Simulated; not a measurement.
# The cluster FeO3: one molecule under many settings

Aim: run the cluster FeO3 under a spread of inputs, and see what each costs and gives.

Program: an electronic-structure code, Gaussian basis. Level of theory: the settings change from run to run. These are calculated values, not measurements.

4 further runs of the same task are left out: 4 that didn't finish.

**1. The geometry**

The structure was relaxed beforehand with PBE0-D4 in a triple-zeta def2 set.

4 atoms, charge 0, spin multiplicity 1.

Atoms are counted from 1 here; the program's logs count them from 0.

Bond lengths: Fe1–O3 1.628 Å, Fe1–O4 1.518 Å, O2–O3 1.242 Å. Angles: O3–Fe1–O4 180.0°, Fe1–O3–O2 180.0°.

Coordinates:

| atom | x (Å) | y (Å) | z (Å) |
| --- | --- | --- | --- |
| Fe1 | -0.5666 | 0.4308 | 0.2213 |
| O2 | 1.6160 | -1.2284 | -0.6303 |
| O3 | 0.6716 | -0.5103 | -0.2615 |
| O4 | -1.7210 | 1.3078 | 0.6705 |

**2. revPBE/cc-pVDZ**

Set apart from the defaults: multiplicity 3, density fitting with def2-universal-jkfit.

The input, in.yaml:

```yaml
crystal:
  periodic: [false, false, false]
  atoms:
    - {symbol: Fe, position_ang: [-0.566607, 0.430810, 0.221251]}
    - {symbol: O, position_ang: [1.616046, -1.228387, -0.630284]}
    - {symbol: O, position_ang: [0.671615, -0.510273, -0.261463]}
    - {symbol: O, position_ang: [-1.721045, 1.307850, 0.670495]}
basis:
  gaussian: {orbitals: cc-pVDZ, fitting: {mean_field: def2-universal-jkfit}}
magnetization: {spin_polarized: true, initial_magnetization: 2}
hamiltonian: {xc: {name: revPBE}}
scf: {omitted_lower_state_checks: [starts]}
output: {forces: true}
```

The run is started by

```sh
> dft run in.yaml --threads 4 --pin off --events-out ev --progress --plain --max-ram 3916MiB
```

Standard output:

```text
Functional definition: revPBE
  name "revPBE"
  cite "Zhang & Yang, Phys. Rev. Lett. 80, 890 (1998) doi:10.1103/PhysRevLett.80.890"
  cite "Perdew, Burke & Ernzerhof, Phys. Rev. Lett. 77, 3865 (1996) doi:10.1103/PhysRevLett.77.3865"
  parameter kappa = 1.245
  parameter beta = 0.06672455060314922
  exchange = pbe_x(kappa = kappa, mu = beta*pi^2/3)
  correlation = pbe_c(beta = beta)
these checks for a lower state are left out or cut short: starts
495 factors; integrals over basis functions are off by at most 1.0e-1 eV
mean field evaluation 1: about -40487.8169 eV, gradient 1.0e2 eV
mean field evaluation 2: about -39655.8454 eV, gradient 3.2e2 eV
mean field evaluation 4: about -40350.2389 eV, gradient 2.2e2 eV
mean field evaluation 8: about -40515.6001 eV, gradient 4.6e1 eV
mean field evaluation 16: about -40522.3887 eV, gradient 3.2e-5 eV
mean field evaluation 32: about -40522.3887 eV, gradient 1.2e-6 eV
mean field -40522.38867254 eV, -1489.1703166543 hartree, gradient 2.9e-10 eV, S^2 2.313992; 0 other end points of the search recorded, 0 dependent functions left out
the calculation of the forces begins
reference -40522.38874111 eV, -1489.1703191741 hartree; 26, 24 occupied and 59, 61 virtual orbitals, 495 factors
Total energy: -40522.38874111 eV, -1489.1703191741 hartree
Atom 0 at    -0.566607     0.430810     0.221251 Å, force     1.467192    -1.113905    -0.569500 eV/Å
Atom 1 at     1.616046    -1.228387    -0.630284 Å, force     0.827991    -0.629480    -0.323222 eV/Å
Atom 2 at     0.671615    -0.510273    -0.261463 Å, force     1.293288    -0.982822    -0.503782 eV/Å
Atom 3 at    -1.721045     1.307850     0.670495 Å, force    -3.588471     2.726206     1.396503 eV/Å
Dipole moment:     0.124541    -0.094498    -0.048213 e Å
Checks for a lower state left out: starts
```

Wall time 26 s (4 threads of Intel Xeon at 2.50GHz, shared host).

Largest force 4.718 eV/Å, dipole 0.79 D, ⟨S²⟩ 2.314. The spin excess of 0.31 shows a contaminated determinant.

**3. B3LYP/def2-TZVP**

Options: coordinates scaled by 1.05, a point charge of -1.00 e beside it, the search for lower states set to off.

The input, in.yaml:

```yaml
crystal:
  periodic: [false, false, false]
  atoms:
    - {symbol: Fe, position_ang: [-0.594937, 0.452351, 0.232314]}
    - {symbol: O, position_ang: [1.696849, -1.289807, -0.661798]}
    - {symbol: O, position_ang: [0.705196, -0.535786, -0.274536]}
    - {symbol: O, position_ang: [-1.807097, 1.373242, 0.704020]}
basis:
  gaussian: {orbitals: def2-TZVP, point_charges: [{charge: -1.00, position_ang: [6.493, -0.406, 0.302]}]}
hamiltonian: {xc: {name: B3LYP}}
scf: {lower_state_search: off}
```

The command is unchanged.

Standard output (excerpt; [...] marks lines left out):

```text
Functional definition: B3LYP
  name "B3LYP"
  cite "Stephens, Devlin, Chabalowski & Frisch, J. Phys. Chem. 98, 11623 (1994) doi:10.1021/j100096a001"
  cite "Becke, Phys. Rev. A 38, 3098 (1988) doi:10.1103/PhysRevA.38.3098"
  cite "Lee, Yang & Parr, Phys. Rev. B 37, 785 (1988) doi:10.1103/PhysRevB.37.785"
  cite "Vosko, Wilk & Nusair, Can. J. Phys. 58, 1200 (1980) doi:10.1139/p80-159"
[...]
966 factors; their error is unknown
[...]
mean field -40525.75646564 eV, -1489.2940807680 hartree, gradient 4.8e-6 eV, S^2 0.000000; 0 other end points of the search recorded, 0 dependent functions left out
reference -40525.75667773 eV, -1489.2940885620 hartree; 25, 25 occupied and 113, 113 virtual orbitals, 966 factors
Total energy: -40525.75667773 eV, -1489.2940885620 hartree
Checks for a lower state left out: stability, starts, cluster_reference, orbital_swaps, neighbouring_geometries, increment
```

It took 5.5 s on 4 threads of Intel Xeon at 2.50GHz, shared host.

**4. CAM-B3LYP/def2-TZVP**

This run has D3(BJ) with three-body dispersion.

The input, in.yaml:

```yaml
crystal:
  periodic: [false, false, false]
  atoms:
    - {symbol: Fe, position_ang: [-0.566607, 0.430810, 0.221251]}
    - {symbol: O, position_ang: [1.616046, -1.228387, -0.630284]}
    - {symbol: O, position_ang: [0.671615, -0.510273, -0.261463]}
    - {symbol: O, position_ang: [-1.721045, 1.307850, 0.670495]}
basis:
  gaussian: {orbitals: def2-TZVP}
hamiltonian: {xc: {name: CAM-B3LYP}, dispersion: d3bjatm}
scf: {omitted_lower_state_checks: [starts]}
output: {forces: true}
```

The command is unchanged.

Standard output (excerpt; [...] marks lines left out):

```text
Functional definition: CAM-B3LYP
  name "CAM-B3LYP"
  cite "Yanai, Tew & Handy, Chem. Phys. Lett. 393, 51 (2004) doi:10.1016/j.cplett.2004.06.011"
  cite "Iikura, Tsuneda, Yanai & Hirao, J. Chem. Phys. 115, 3540 (2001) doi:10.1063/1.1383587"
  cite "Becke, Phys. Rev. A 38, 3098 (1988) doi:10.1103/PhysRevA.38.3098"
  cite "Lee, Yang & Parr, Phys. Rev. B 37, 785 (1988) doi:10.1103/PhysRevB.37.785"
  cite "Vosko, Wilk & Nusair, Can. J. Phys. 58, 1200 (1980) doi:10.1139/p80-159"
[...]
  # Exact exchange under (alpha + beta erf(omega r))/r, Becke's under what is left of 1/r.
[...]
957 factors; their error is unknown
166 factors; integrals over basis functions are off by at most 1.1e-4 eV
[...]
mean field -40524.45527073 eV, -1489.2462627369 hartree, gradient 2.3e-5 eV, S^2 0.000000; 0 other end points of the search recorded, 0 dependent functions left out
[...]
reference -40524.45537244 eV, -1489.2462664748 hartree; 25, 25 occupied and 113, 113 virtual orbitals, 957 factors
Total energy: -40524.49994367 eV, -1489.2479044371 hartree
Atom 0 at    -0.566607     0.430810     0.221251 Å, force     0.078852    -0.060332    -0.031845 eV/Å
Atom 1 at     1.616046    -1.228387    -0.630284 Å, force     0.265248    -0.201636    -0.103570 eV/Å
Atom 2 at     0.671615    -0.510273    -0.261463 Å, force    -0.499016     0.379456     0.195179 eV/Å
Atom 3 at    -1.721045     1.307850     0.670495 Å, force     0.154916    -0.117488    -0.059763 eV/Å
Dipole moment:    -0.186653     0.142080     0.073240 e Å
Checks for a lower state left out: starts
```

Wall time 15 s (4 threads of Intel Xeon at 2.50GHz, shared host).

Largest force 0.657 eV/Å, dipole 1.18 D.

**5. The runs in one table**

| level | charge | multiplicity | geometry | functions | energy (eV) | time |
| --- | --- | --- | --- | --- | --- | --- |
| revPBE/cc-pVDZ | 0 | 3 | relaxed | 85 | -40522.389 | 26 s |
| B3LYP/def2-TZVP | 0 | 1 | scaled, point charge | 138 | -40525.757 | 5.5 s |
| CAM-B3LYP/def2-TZVP | 0 | 1 | relaxed | 138 | -40524.500 | 15 s |

**6. Summary of results**

```
quantity                   value
    runs                       3
quickest  B3LYP/def2-TZVP, 5.5 s
 slowest    revPBE/cc-pVDZ, 26 s
```

In words: The runs differ in state or geometry as well as level, so their energies can't be set against each other. revPBE/cc-pVDZ took 5 times as long as B3LYP/def2-TZVP. The jobs differ in tasks and options as well as level. At the PBE0-D4/def2-TZVP geometry and in the same state, runs without warnings or point charges leave forces up to 0.66 eV/Å (CAM-B3LYP/def2-TZVP).
